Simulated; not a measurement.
In DFT-r²SCAN with PAW potentials, YN in the rock salt structure (Fm-3m) relaxes to a = 4.896 Å. Y has 6 nearest neighbours from 2.45 Å (octahedral); N has 6 nearest neighbours from 2.45 Å (octahedral). Against the elements it lies at -1.97 eV/atom, with no fitted shifts.

The Kohn–Sham gap is 0.58 eV (indirect). The valence maximum lies at Γ and the conduction minimum at X (3 equivalent valleys).

Measured, for comparison: a (Å) 4.877 [temperature not stated; as given in G. Soto, M.G. Moreno-Armenta, A. Reyes-Serrato, Computational Materials Science (2007), arXiv:cond-mat/0703568] against 4.896; ΔH_f (eV/atom) -1.55 [room temperature; 298 K; as given in Rico Friedrich, Stefano Curtarolo, The Journal of Chemical Physics (2024), arXiv:2310.18187] against -1.97. The calculation is for a static lattice.

The r²SCAN relaxation kept the symmetry of its start. The run is not spin-polarised. The references are the lowest solids computed at this level, not always the standard phases (solids in place of the gases). Spin–orbit coupling is left out wherever it is not named.

Potentials: the earlier of the program's two PAW sets. The files were generated under PBE; for other functionals the program regenerates the frozen cores, and for LDA and PBEsol the local potential too.
